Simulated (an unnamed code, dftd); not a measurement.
Species: S2, charge 0, triplet. S2 (SMILES S=S, triplet).
B3LYP-D3(BJ)/def2-TZVP minimum from the unnamed code:
```xyz
2

S      0.0000     0.0000    -0.9518
S      0.0000     0.0000     0.9518
```
Charge 0, spin multiplicity 3.

Property: enthalpy of formation at 298 K (by atomisation, with harmonic B3LYP-D3(BJ) thermal terms and the atoms' measured values of the G2/97 table; no spin-orbit terms), in kJ/mol. UHF or UKS for unpaired electrons; spin-orbit terms are left out. Cores are frozen in correlated methods. Rows without X2C or -DK are non-relativistic. CBS(X,Y): correlation extrapolated as X^-3, Hartree-Fock from the larger set (Q,5: extrapolated as (X+1)exp(-9√X)). A bracket is a step between two methods taken in the basis named. The functionals are non-relativistic, so their misses hold any scalar relativity. 'core' is core correlation in cc-pwCVTZ (1s frozen past Ne), 'X2C' scalar relativity in cc-pVTZ-DK, both at CCSD(T). The UHF reference of S2 (S=S, triplet) is spin-contaminated (<S^2> up to 0.06 over the pure value in the sets run).

Measured: 30.7 kcal/mol, 128.4 kJ/mol (G2/97 table in ASE (Curtiss et al.)); atomic spin-orbit terms, which the calculations lack, would raise the computed values.

```
level                                                                                                                          program  enthalpy of formation at 298 K (kJ/mol)  error against that value
----------------------------------------------------------------------------------------------------------------------  --------------  ---------------------------------------  ------------------------
PBE-D4/def2-TZVPD                                                                                                      unnamed + dftd4                                     67.6                     -60.8
PBE0/def2-TZVPD                                                                                                                unnamed                                    106.6                     -21.8
CCSD/cc-pV(Q+d)Z                                                                                                               unnamed                                    165.0                      36.6
CCSD/CBS(cc-pV(Q+d)Z,cc-pV(5+d)Z)                                                                                              unnamed                                    152.2                      23.8
CCSDT(Q)/cc-pV(D+d)Z                                                                                                           unnamed                                    195.3                      66.9
CCSDT(Q)/cc-pV(T+d)Z                                                                                                           unnamed                                    153.5                      25.1
CCSDT(Q)/cc-pV(Q+d)Z                                                                                                           unnamed                                    134.2                       5.8
CCSDTQ/cc-pV(D+d)Z                                                                                                             unnamed                                    195.5                      67.1
CCSD(T)/CBS(cc-pV(Q+d)Z,cc-pV(5+d)Z) + [CCSDT(Q) - CCSD(T)]/cc-pV(Q+d)Z + [CCSDTQ - CCSDT(Q)]/cc-pV(D+d)Z + core + X2C         unnamed                                    118.3                     -10.1
```
